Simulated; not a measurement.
# C3H5NO: a short trajectory

Aim: follow C3H5NO for 20 steps with a Nosé-Hoover thermostat (500 K) and see how far bonds stretch and how energy moves between motion and potential.

The runs use an electronic-structure code, Gaussian basis; BLYP/def2-SVP with D3(BJ) dispersion.

## 1. Structure used throughout

The geometry comes from an earlier relaxation with PBE0-D4 in a triple-zeta def2 set; it is a stationary point, not always the lowest conformer.

SMILES `NC1=C(O)C1`, 10 atoms, charge 0, spin multiplicity 1.

Atoms are counted from 1 here; the program's logs count them from 0.

Bond lengths: N1–C2 1.371 Å, N1–H6 1.009 Å, N1–H7 1.009 Å, C2–C3 1.288 Å, C2–C5 1.507 Å, C3–O4 1.343 Å, C3–C5 1.485 Å, O4–H8 0.961 Å, C5–H9 1.099 Å, C5–H10 1.096 Å. Angles: C2–N1–H6 113.9°, C2–N1–H7 113.8°, H6–N1–H7 111.4°, N1–C2–C3 154.0°, N1–C2–C5 140.1°, C3–C2–C5 63.6°, C2–C3–O4 148.5°, C2–C3–C5 65.4°, O4–C3–C5 144.4°, C3–O4–H8 108.2°, C2–C5–C3 51.0°, C2–C5–H9 119.2°, C2–C5–H10 119.6°, C3–C5–H9 120.5°, C3–C5–H10 120.5°, H9–C5–H10 112.8°.

## 2. The run

Input file in.yaml:

```yaml
crystal:
  periodic: [false, false, false]
  atoms:
    - {symbol: N, position_ang: [-1.119095, 1.229394, -0.814386]}
    - {symbol: C, position_ang: [-0.272390, 0.295205, -0.276647]}
    - {symbol: C, position_ang: [0.003192, -0.834588, 0.276589]}
    - {symbol: O, position_ang: [-0.423712, -2.034343, 0.703386]}
    - {symbol: C, position_ang: [1.041665, 0.210947, 0.456562]}
    - {symbol: H, position_ang: [-1.948725, 0.836545, -1.233589]}
    - {symbol: H, position_ang: [-0.664896, 1.880567, -1.437171]}
    - {symbol: H, position_ang: [0.337219, -2.529432, 1.018787]}
    - {symbol: H, position_ang: [1.152575, 0.726505, 1.421085]}
    - {symbol: H, position_ang: [1.977368, 0.168200, -0.111618]}
basis:
  gaussian: {orbitals: def2-SVP}
hamiltonian: {xc: {name: BLYP}, dispersion: d3bj}
md: {timestep: 1 fs, n_steps: 20, ensemble: nvt_nose_hoover, temperature: 500, initial_velocities: maxwell_boltzmann, seed: 675}
```

Started as:

```
$ dft run in.yaml --threads 2 --pin off --events-out ev --progress --plain --max-ram 4352MiB
```

Standard output:

```text
Functional definition: BLYP
  name "BLYP"
  cite "Becke, Phys. Rev. A 38, 3098 (1988) doi:10.1103/PhysRevA.38.3098"
  cite "Lee, Yang & Parr, Phys. Rev. B 37, 785 (1988) doi:10.1103/PhysRevB.37.785"
  parameter beta = 0.0042
  parameter a = 0.04918
  parameter b = 0.132
  parameter c = 0.2533
  parameter d = 0.349
  exchange = b88_x(beta = beta)
  correlation = lyp_c(a = a, b = b, c = c, d = d)
1079 factors; their error is unknown
mean field evaluation 1: about -6707.3634 eV, gradient 7.3e1 eV
mean field evaluation 2: about -6693.0959 eV, gradient 1.1e2 eV
mean field evaluation 4: about -6719.0417 eV, gradient 1.1e1 eV
mean field evaluation 8: about -6719.3256 eV, gradient 1.2e-1 eV
mean field evaluation 16: about -6719.2608 eV, gradient 2.1e-4 eV
mean field -6719.26084412 eV, -246.9282815429 hartree, gradient 3.8e-5 eV, S^2 0.000000; 0 other end points of the search recorded, 0 dependent functions left out
the calculation of the forces begins
reference -6719.26114359 eV, -246.9282925483 hartree; 19, 19 occupied and 76, 76 virtual orbitals, 1079 factors
md step     0: t =     0.00 fs  T =   500.0 K  F+E_penalty+E_count = -6719.61608270 eV  E_kin = 0.517040 eV  conserved = -6719.09904271 eV  (29 SCF iters)
these checks for a lower state are left out or cut short: starts, cluster_reference, orbital_swaps, neighbouring_geometries, increment
1079 factors; their error is unknown
mean field -6719.21727720 eV, -246.9266804881 hartree, gradient 1.9e-5 eV, S^2 0.000000; 0 other end points of the search recorded, 0 dependent functions left out
the calculation of the forces begins
reference -6719.21757906 eV, -246.9266915813 hartree; 19, 19 occupied and 76, 76 virtual orbitals, 1079 factors
md step     1: t =     1.00 fs  T =   461.2 K  F+E_penalty+E_count = -6719.57247622 eV  E_kin = 0.476878 eV  conserved = -6719.09559948 eV  (32 SCF iters, 3 dispersion substeps)
these checks for a lower state are left out or cut short: starts, cluster_reference, orbital_swaps, neighbouring_geometries, increment
1079 factors; their error is unknown
mean field evaluation 32: about -6719.1254 eV, gradient 2.0e-5 eV
mean field -6719.12537154 eV, -246.9233030172 hartree, gradient 2.0e-5 eV, S^2 0.000000; 0 other end points of the search recorded, 0 dependent functions left out
the calculation of the forces begins
reference -6719.12567611 eV, -246.9233142100 hartree; 19, 19 occupied and 76, 76 virtual orbitals, 1079 factors
md step     2: t =     2.00 fs  T =   377.4 K  F+E_penalty+E_count = -6719.48017500 eV  E_kin = 0.390261 eV  conserved = -6719.08992329 eV  (32 SCF iters, 3 dispersion substeps)
these checks for a lower state are left out or cut short: starts, cluster_reference, orbital_swaps, neighbouring_geometries, increment
1079 factors; their error is unknown
mean field -6719.06620734 eV, -246.9211287732 hartree, gradient 2.0e-5 eV, S^2 0.000000; 0 other end points of the search recorded, 0 dependent functions left out
the calculation of the forces begins
reference -6719.06651328 eV, -246.9211400162 hartree; 19, 19 occupied and 76, 76 virtual orbitals, 1079 factors
md step     3: t =     3.00 fs  T =   320.1 K  F+E_penalty+E_count = -6719.42035036 eV  E_kin = 0.330975 eV  conserved = -6719.08940801 eV  (32 SCF iters, 3 dispersion substeps)
these checks for a lower state are left out or cut short: starts, cluster_reference, orbital_swaps, neighbouring_geometries, increment
1079 factors; their error is unknown
mean field -6719.05082321 eV, -246.9205634167 hartree, gradient 2.1e-5 eV, S^2 0.000000; 0 other end points of the search recorded, 0 dependent functions left out
the calculation of the forces begins
reference -6719.05112883 eV, -246.9205746481 hartree; 19, 19 occupied and 76, 76 virtual orbitals, 1079 factors
md step     4: t =     4.00 fs  T =   301.7 K  F+E_penalty+E_count = -6719.40418752 eV  E_kin = 0.311932 eV  conserved = -6719.09233291 eV  (32 SCF iters, 3 dispersion substeps)
these checks for a lower state are left out or cut short: starts, cluster_reference, orbital_swaps, neighbouring_geometries, increment
1079 factors; their error is unknown
mean field -6719.03568864 eV, -246.9200072316 hartree, gradient 2.2e-5 eV, S^2 0.000000; 0 other end points of the search recorded, 0 dependent functions left out
the calculation of the forces begins
reference -6719.03599261 eV, -246.9200184022 hartree; 19, 19 occupied and 76, 76 virtual orbitals, 1079 factors
md step     5: t =     5.00 fs  T =   284.2 K  F+E_penalty+E_count = -6719.38831743 eV  E_kin = 0.293854 eV  conserved = -6719.09460642 eV  (33 SCF iters, 3 dispersion substeps)
these checks for a lower state are left out or cut short: starts, cluster_reference, orbital_swaps, neighbouring_geometries, increment
1079 factors; their error is unknown
mean field -6718.98728438 eV, -246.9182284078 hartree, gradient 2.3e-5 eV, S^2 0.000000; 0 other end points of the search recorded, 0 dependent functions left out
the calculation of the forces begins
reference -6718.98758644 eV, -246.9182395082 hartree; 19, 19 occupied and 76, 76 virtual orbitals, 1079 factors
md step     6: t =     6.00 fs  T =   238.6 K  F+E_penalty+E_count = -6719.33930285 eV  E_kin = 0.246778 eV  conserved = -6719.09274942 eV  (33 SCF iters, 3 dispersion substeps)
these checks for a lower state are left out or cut short: starts, cluster_reference, orbital_swaps, neighbouring_geometries, increment
1079 factors; their error is unknown
mean field evaluation 64: about -6718.9374 eV, gradient 3.8e-1 eV
mean field -6718.93773419 eV, -246.9164074718 hartree, gradient 2.4e-5 eV, S^2 0.000000; 0 other end points of the search recorded, 0 dependent functions left out
the calculation of the forces begins
reference -6718.93803525 eV, -246.9164185358 hartree; 19, 19 occupied and 76, 76 virtual orbitals, 1079 factors
md step     7: t =     7.00 fs  T =   195.8 K  F+E_penalty+E_count = -6719.28922222 eV  E_kin = 0.202521 eV  conserved = -6719.08701728 eV  (33 SCF iters, 3 dispersion substeps)
these checks for a lower state are left out or cut short: starts, cluster_reference, orbital_swaps, neighbouring_geometries, increment
1079 factors; their error is unknown
mean field -6718.96762193 eV, -246.9175058260 hartree, gradient 2.5e-5 eV, S^2 0.000000; 0 other end points of the search recorded, 0 dependent functions left out
the calculation of the forces begins
reference -6718.96792300 eV, -246.9175168903 hartree; 19, 19 occupied and 76, 76 virtual orbitals, 1079 factors
md step     8: t =     8.00 fs  T =   224.1 K  F+E_penalty+E_count = -6719.31854820 eV  E_kin = 0.231700 eV  conserved = -6719.08727891 eV  (33 SCF iters, 3 dispersion substeps)
these checks for a lower state are left out or cut short: starts, cluster_reference, orbital_swaps, neighbouring_geometries, increment
1079 factors; their error is unknown
mean field -6719.07242670 eV, -246.9213573302 hartree, gradient 2.5e-5 eV, S^2 0.000000; 0 other end points of the search recorded, 0 dependent functions left out
the calculation of the forces begins
reference -6719.07272870 eV, -246.9213684287 hartree; 19, 19 occupied and 76, 76 virtual orbitals, 1079 factors
md step     9: t =     9.00 fs  T =   318.7 K  F+E_penalty+E_count = -6719.42270357 eV  E_kin = 0.329594 eV  conserved = -6719.09371991 eV  (33 SCF iters, 3 dispersion substeps)
these checks for a lower state are left out or cut short: starts, cluster_reference, orbital_swaps, neighbouring_geometries, increment
1079 factors; their error is unknown
mean field -6719.15908603 eV, -246.9245420021 hartree, gradient 2.5e-5 eV, S^2 0.000000; 0 other end points of the search recorded, 0 dependent functions left out
the calculation of the forces begins
reference -6719.15938969 eV, -246.9245531614 hartree; 19, 19 occupied and 76, 76 virtual orbitals, 1079 factors
md step    10: t =    10.00 fs  T =   399.2 K  F+E_penalty+E_count = -6719.50867528 eV  E_kin = 0.412769 eV  conserved = -6719.09678021 eV  (33 SCF iters, 3 dispersion substeps)
these checks for a lower state are left out or cut short: starts, cluster_reference, orbital_swaps, neighbouring_geometries, increment
1079 factors; their error is unknown
mean field evaluation 96: about -6719.1760 eV, gradient 2.5e-5 eV
mean field -6719.17604495 eV, -246.9251652308 hartree, gradient 2.5e-5 eV, S^2 0.000000; 0 other end points of the search recorded, 0 dependent functions left out
the calculation of the forces begins
reference -6719.17634984 eV, -246.9251764352 hartree; 19, 19 occupied and 76, 76 virtual orbitals, 1079 factors
md step    11: t =    11.00 fs  T =   416.5 K  F+E_penalty+E_count = -6719.52498168 eV  E_kin = 0.430719 eV  conserved = -6719.09545479 eV  (33 SCF iters, 3 dispersion substeps)
these checks for a lower state are left out or cut short: starts, cluster_reference, orbital_swaps, neighbouring_geometries, increment
1079 factors; their error is unknown
mean field -6719.14176565 eV, -246.9239054897 hartree, gradient 2.5e-5 eV, S^2 0.000000; 0 other end points of the search recorded, 0 dependent functions left out
the calculation of the forces begins
reference -6719.14207043 eV, -246.9239166901 hartree; 19, 19 occupied and 76, 76 virtual orbitals, 1079 factors
md step    12: t =    12.00 fs  T =   386.4 K  F+E_penalty+E_count = -6719.49009568 eV  E_kin = 0.399577 eV  conserved = -6719.09203807 eV  (33 SCF iters, 3 dispersion substeps)
these checks for a lower state are left out or cut short: starts, cluster_reference, orbital_swaps, neighbouring_geometries, increment
1079 factors; their error is unknown
mean field -6719.10797182 eV, -246.9226635893 hartree, gradient 2.5e-5 eV, S^2 0.000000; 0 other end points of the search recorded, 0 dependent functions left out
the calculation of the forces begins
reference -6719.10827515 eV, -246.9226747367 hartree; 19, 19 occupied and 76, 76 virtual orbitals, 1079 factors
md step    13: t =    13.00 fs  T =   355.5 K  F+E_penalty+E_count = -6719.45570732 eV  E_kin = 0.367571 eV  conserved = -6719.08997685 eV  (32 SCF iters, 3 dispersion substeps)
these checks for a lower state are left out or cut short: starts, cluster_reference, orbital_swaps, neighbouring_geometries, increment
1079 factors; their error is unknown
mean field -6719.10249778 eV, -246.9224624223 hartree, gradient 2.5e-5 eV, S^2 0.000000; 0 other end points of the search recorded, 0 dependent functions left out
the calculation of the forces begins
reference -6719.10279912 eV, -246.9224734961 hartree; 19, 19 occupied and 76, 76 virtual orbitals, 1079 factors
md step    14: t =    14.00 fs  T =   347.2 K  F+E_penalty+E_count = -6719.44963438 eV  E_kin = 0.359013 eV  conserved = -6719.09278646 eV  (32 SCF iters, 3 dispersion substeps)
these checks for a lower state are left out or cut short: starts, cluster_reference, orbital_swaps, neighbouring_geometries, increment
1079 factors; their error is unknown
mean field -6719.08640437 eV, -246.9218710003 hartree, gradient 2.6e-5 eV, S^2 0.000000; 0 other end points of the search recorded, 0 dependent functions left out
the calculation of the forces begins
reference -6719.08670444 eV, -246.9218820278 hartree; 19, 19 occupied and 76, 76 virtual orbitals, 1079 factors
md step    15: t =    15.00 fs  T =   328.6 K  F+E_penalty+E_count = -6719.43294617 eV  E_kin = 0.339782 eV  conserved = -6719.09566306 eV  (32 SCF iters, 3 dispersion substeps)
these checks for a lower state are left out or cut short: starts, cluster_reference, orbital_swaps, neighbouring_geometries, increment
1079 factors; their error is unknown
mean field evaluation 128: about -6719.0238 eV, gradient 2.7e-4 eV
mean field -6719.02378684 eV, -246.9195698484 hartree, gradient 2.6e-5 eV, S^2 0.000000; 0 other end points of the search recorded, 0 dependent functions left out
the calculation of the forces begins
reference -6719.02408698 eV, -246.9195808784 hartree; 19, 19 occupied and 76, 76 virtual orbitals, 1079 factors
md step    16: t =    16.00 fs  T =   270.9 K  F+E_penalty+E_count = -6719.36975083 eV  E_kin = 0.280126 eV  conserved = -6719.09244285 eV  (33 SCF iters, 3 dispersion substeps)
these checks for a lower state are left out or cut short: starts, cluster_reference, orbital_swaps, neighbouring_geometries, increment
1079 factors; their error is unknown
mean field -6718.95629745 eV, -246.9170896591 hartree, gradient 2.6e-5 eV, S^2 0.000000; 0 other end points of the search recorded, 0 dependent functions left out
the calculation of the forces begins
reference -6718.95659864 eV, -246.9171007275 hartree; 19, 19 occupied and 76, 76 virtual orbitals, 1079 factors
1079 factors; their error is unknown
mean field evaluation 160: about -6718.9563 eV, gradient 2.0e-4 eV
mean field -6718.95629745 eV, -246.9170896591 hartree, gradient 2.6e-5 eV, S^2 0.000000; 1 other end points of the search recorded, 0 dependent functions left out
the calculation of the forces begins
reference -6718.95659864 eV, -246.9171007275 hartree; 19, 19 occupied and 76, 76 virtual orbitals, 1079 factors
md step    17: t =    17.00 fs  T =   207.4 K  F+E_penalty+E_count = -6719.30172195 eV  E_kin = 0.214460 eV  conserved = -6719.09035626 eV  (51 SCF iters, 3 dispersion substeps)
these checks for a lower state are left out or cut short: starts, cluster_reference, orbital_swaps, neighbouring_geometries, increment
1079 factors; their error is unknown
mean field -6718.91357757 eV, -246.9155197326 hartree, gradient 2.6e-5 eV, S^2 0.000000; 0 other end points of the search recorded, 0 dependent functions left out
the calculation of the forces begins
reference -6718.91388090 eV, -246.9155308797 hartree; 19, 19 occupied and 76, 76 virtual orbitals, 1079 factors
md step    18: t =    18.00 fs  T =   164.6 K  F+E_penalty+E_count = -6719.25855164 eV  E_kin = 0.170261 eV  conserved = -6719.09162305 eV  (33 SCF iters, 3 dispersion substeps)
these checks for a lower state are left out or cut short: starts, cluster_reference, orbital_swaps, neighbouring_geometries, increment
1079 factors; their error is unknown
mean field -6718.88121339 eV, -246.9143303708 hartree, gradient 2.6e-5 eV, S^2 0.000000; 0 other end points of the search recorded, 0 dependent functions left out
the calculation of the forces begins
reference -6718.88151989 eV, -246.9143416346 hartree; 19, 19 occupied and 76, 76 virtual orbitals, 1079 factors
md step    19: t =    19.00 fs  T =   134.3 K  F+E_penalty+E_count = -6719.22589768 eV  E_kin = 0.138899 eV  conserved = -6719.09054311 eV  (34 SCF iters, 3 dispersion substeps)
these checks for a lower state are left out or cut short: starts, cluster_reference, orbital_swaps, neighbouring_geometries, increment
1079 factors; their error is unknown
mean field -6718.87142590 eV, -246.9139706871 hartree, gradient 2.6e-5 eV, S^2 0.000000; 0 other end points of the search recorded, 0 dependent functions left out
the calculation of the forces begins
reference -6718.87173507 eV, -246.9139820490 hartree; 19, 19 occupied and 76, 76 virtual orbitals, 1079 factors
1079 factors; their error is unknown
mean field evaluation 192: about -6708.1265 eV, gradient 6.9e1 eV
mean field -6718.87142590 eV, -246.9139706871 hartree, gradient 2.6e-5 eV, S^2 0.000000; 1 other end points of the search recorded, 0 dependent functions left out
the calculation of the forces begins
reference -6718.87173507 eV, -246.9139820490 hartree; 19, 19 occupied and 76, 76 virtual orbitals, 1079 factors
md step    20: t =    20.00 fs  T =   126.6 K  F+E_penalty+E_count = -6719.21605733 eV  E_kin = 0.130915 eV  conserved = -6719.08889205 eV  (52 SCF iters, 3 dispersion substeps)
Total energy: -6719.21636650 eV, -246.9266470205 hartree
Atom 0 at    -1.142653     1.291152    -0.800260 Å, force    -0.509724    -0.316101     0.114567 eV/Å
Atom 1 at    -0.252537     0.324827    -0.407659 Å, force     1.388147    -1.829932     2.029467 eV/Å
Atom 2 at     0.021992    -0.817217     0.236563 Å, force    -0.243253    -1.770925     0.548428 eV/Å
Atom 3 at    -0.440097    -2.107805     0.755776 Å, force     1.279677     1.565261    -0.652258 eV/Å
Atom 4 at     1.067508     0.199216     0.516771 Å, force     0.254546     1.537199     0.183080 eV/Å
Atom 5 at    -2.072729     0.881404    -0.959644 Å, force    -0.099766     0.085965    -0.035295 eV/Å
Atom 6 at    -0.823297     1.695218    -1.665854 Å, force     0.097818     0.779704    -0.786464 eV/Å
Atom 7 at     0.364834    -2.672749     1.011109 Å, force    -0.986494     1.250030    -0.482169 eV/Å
Atom 8 at     1.088973     0.824563     1.509676 Å, force    -0.203666    -1.008723    -0.980385 eV/Å
Atom 9 at     2.114667     0.241599     0.054972 Å, force    -0.977285    -0.292477     0.061028 eV/Å
Dipole moment:    -0.005637    -0.002745    -0.265253 e Å
```

Run time: 38 s. Hardware: 2 threads of AMD EPYC 7R43, shared host.

## 3. The trajectory

Step by step, with energies from the first frame:

```csv
time (fs),T (K),potential (meV),conserved (meV),C3–O4 (Å)
0.0,500,0.0,0.00,1.343
1.0,461,43.6,3.44,1.329
2.0,377,135.9,9.12,1.317
3.0,320,195.7,9.64,1.306
4.0,302,211.9,6.71,1.298
5.0,284,227.8,4.44,1.295
6.0,239,276.8,6.29,1.296
7.0,196,326.9,12.03,1.301
8.0,224,297.5,11.76,1.310
9.0,319,193.4,5.32,1.323
10.0,399,107.4,2.26,1.338
11.0,417,91.1,3.59,1.356
12.0,386,126.0,7.01,1.374
13.0,355,160.4,9.07,1.393
14.0,347,166.4,6.26,1.410
15.0,329,183.1,3.38,1.427
16.0,271,246.3,6.60,1.441
17.0,207,314.4,8.69,1.452
18.0,165,357.5,7.42,1.460
19.0,134,390.2,8.50,1.464
20.0,127,400.0,10.15,1.466
```

Positions (Å) and forces (eV/Å) at 20.0 fs:

```xyz
10

N    -1.143    1.291   -0.800   -0.510   -0.316    0.115
C    -0.253    0.325   -0.408    1.388   -1.830    2.029
C     0.022   -0.817    0.237   -0.243   -1.771    0.548
O    -0.440   -2.108    0.756    1.280    1.565   -0.652
C     1.068    0.199    0.517    0.255    1.537    0.183
H    -2.073    0.881   -0.960   -0.100    0.086   -0.035
H    -0.823    1.695   -1.666    0.098    0.780   -0.786
H     0.365   -2.673    1.011   -0.986    1.250   -0.482
H     1.089    0.825    1.510   -0.204   -1.009   -0.980
H     2.115    0.242    0.055   -0.977   -0.292    0.061
```

## 4. Summary of results

```
                              quantity                          value
                                length             20 steps of 1.0 fs
     temperature, first and last frame                     500, 127 K
              temperature, second half  mean 285 K, from 127 to 417 K
                swing of the potential                        400 meV
largest change of the conserved energy                      12.03 meV
                        range of C3–O4               1.295 to 1.466 Å
```

In words: The temperature starts at 500 K and ranges from 127 to 500 K; in so small a system it swings widely. The conserved energy moves by 12.03 meV, 3.0 % of the potential's swing. C3–O4 swings most, by 0.17 Å; no bond breaks. A run of 20 fs gives no averages.
